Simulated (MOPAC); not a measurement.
Job for MOPAC: PM3 on CH2O2 (SMILES O=CO).

```
PM3 1SCF PRECISE CHARGE=0 THREADS=1
CH2O2

O      1.06929457 1    -0.99983719 1     0.84770382 1
C      0.46778350 1    -0.55171561 1    -0.09122250 1
O     -0.59998483 1     0.24657967 1    -0.02902505 1
H      0.72738013 1    -0.74760930 1    -1.14021879 1
H     -0.82289129 1     0.41491516 1     0.91342077 1
```

Program output:

```
*******************************************************************************
 **                                                                           **
 **                              MOPAC v23.2.5                                **
 **                                                                           **
 *******************************************************************************
 ** MOPAC's Digital Object Identifier: https://doi.org/10.5281/zenodo.6511958 **
 **                                                                           **
 ** Please cite the open-source release paper for use of this MOPAC version:  **
 ** J. E. Moussa and J. J. P. Stewart (2026)                                  **
 ** MOPAC: An open-source semiempirical molecular orbital program             **
 ** J. Open Source Softw., 11(119), 8025, https://doi.org/10.21105/joss.08025 **
 *******************************************************************************

                              PM3 CALCULATION RESULTS

 *******************************************************************************
 *  PM3        - The PM3 Hamiltonian to be used
 *
 *
 *
 *                 CHARGE ON SYSTEM = 0
 *
 *
 *
 *  PRECISE    - TIGHTER CRITERIA TO BE USED
 *  1SCF       - DO 1 SCF AND THEN STOP
 *  THREADS=1  - MULTI-THREADING NOT USED
 *  T=         - A TIME OF 172800.0 SECONDS REQUESTED
 *  DUMP=N     - RESTART FILE WRITTEN EVERY 7200.0 SECONDS REQUESTED
 *******************************************************************************
PM3 1SCF PRECISE CHARGE=0 THREADS=1
 CH2O2

   ATOM   CHEMICAL          X               Y               Z
  NUMBER   SYMBOL      (ANGSTROMS)     (ANGSTROMS)     (ANGSTROMS)

     1       O          1.06929457  *  -0.99983719  *   0.84770382  *
     2       C          0.46778350  *  -0.55171561  *  -0.09122250  *
     3       O         -0.59998483  *   0.24657967  *  -0.02902505  *
     4       H          0.72738013  *  -0.74760930  *  -1.14021879  *
     5       H         -0.82289129  *   0.41491516  *   0.91342077  *



          CARTESIAN COORDINATES

    NO.       ATOM           X           Y           Z

     1         O          1.0693     -0.9998      0.8477
     2         C          0.4678     -0.5517     -0.0912
     3         O         -0.6000      0.2466     -0.0290
     4         H          0.7274     -0.7476     -1.1402
     5         H         -0.8229      0.4149      0.9134

  H: (PM3): J. J. P. STEWART, J. COMP. CHEM. 10, 209 (1989).
  C: (PM3): J. J. P. STEWART, J. COMP. CHEM. 10, 209 (1989).
  O: (PM3): J. J. P. STEWART, J. COMP. CHEM. 10, 209 (1989).

           Empirical Formula: C H2 O2  =     5 atoms



      MOLECULAR POINT GROUP   :   Cs


      RHF CALCULATION, NO. OF DOUBLY OCCUPIED LEVELS = 9


 -------------------------------------------------------------------------------
 PM3 1SCF PRECISE CHARGE=0 THREADS=1
 CH2O2



     1SCF WAS SPECIFIED, SO BFGS WAS NOT USED
     SCF FIELD WAS ACHIEVED


                              PM3 CALCULATION
                                                       MOPAC v23.2.5 Linux




          FINAL HEAT OF FORMATION =        -91.91608 KCAL/MOL =    -384.57687 KJ/MOL


          COSMO AREA              =         71.36 SQUARE ANGSTROMS
          COSMO VOLUME            =         52.64 CUBIC ANGSTROMS

          IONIZATION POTENTIAL    =         11.504222 EV
          HOMO LUMO ENERGIES (EV) =        -11.504  1.034
          NO. OF FILLED LEVELS    =          9
          MOLECULAR WEIGHT        =         46.0256         POINT GROUP:  Cs

          MOLECULAR DIMENSIONS (Angstroms)

            Atom       Atom       Distance
            H     5    H     4     2.82352
            O     1    O     3     2.11693
            O     1    C     2     0.00005


          SCF CALCULATIONS        =          1





   ATOM   CHEMICAL          X               Y               Z
  NUMBER   SYMBOL      (ANGSTROMS)     (ANGSTROMS)     (ANGSTROMS)

     1       O          1.06929457  *  -0.99983719  *   0.84770382  *
     2       C          0.46778350  *  -0.55171561  *  -0.09122250  *
     3       O         -0.59998483  *   0.24657967  *  -0.02902505  *
     4       H          0.72738013  *  -0.74760930  *  -1.14021879  *
     5       H         -0.82289129  *   0.41491516  *   0.91342077  *

                             CARTESIAN COORDINATES

   1    O        1.069294570    -0.999837190     0.847703820
   2    C        0.467783500    -0.551715610    -0.091222500
   3    O       -0.599984830     0.246579670    -0.029025050
   4    H        0.727380130    -0.747609300    -1.140218790
   5    H       -0.822891290     0.414915160     0.913420770


           Empirical Formula: C H2 O2  =     5 atoms



      MOLECULAR POINT GROUP   :   Cs


                  EIGENVALUES
 -39.92111 -36.15526 -23.57990 -18.43888 -18.16405 -15.99063 -14.56432 -12.45414
 -11.50422   1.03408   2.12749   3.63353   4.61537   6.95301


              NET ATOMIC CHARGES AND DIPOLE CONTRIBUTIONS

  ATOM NO.   TYPE          CHARGE      No. of ELECS.   s-Pop       p-Pop
    1          O          -0.387342        6.3873     1.86164     4.52571
    2          C           0.382897        3.6171     1.17274     2.44437
    3          O          -0.298676        6.2987     1.80598     4.49270
    4          H           0.088440        0.9116     0.91156
    5          H           0.214682        0.7853     0.78532
 DIPOLE           X         Y         Z       TOTAL
 POINT-CHG.    -0.808     0.602    -1.246     1.602
 HYBRID        -0.132     0.100     0.355     0.391
 SUM           -0.940     0.702    -0.891     1.473


          ATOMIC ORBITAL ELECTRON POPULATIONS

     Atom    s        px        py        pz
    1  O   1.86164   1.53792   1.48395   1.50383
    2  C   1.17274   0.77466   0.74998   0.91972
    3  O   1.80598   1.47592   1.64835   1.36843
    4  H   0.91156
    5  H   0.78532

 **********************
 *                    *
 * JOB ENDED NORMALLY *
 *                    *
 **********************




 == MOPAC DONE ==
```

The run finished.

Cost: roughly 0.03 core-seconds.
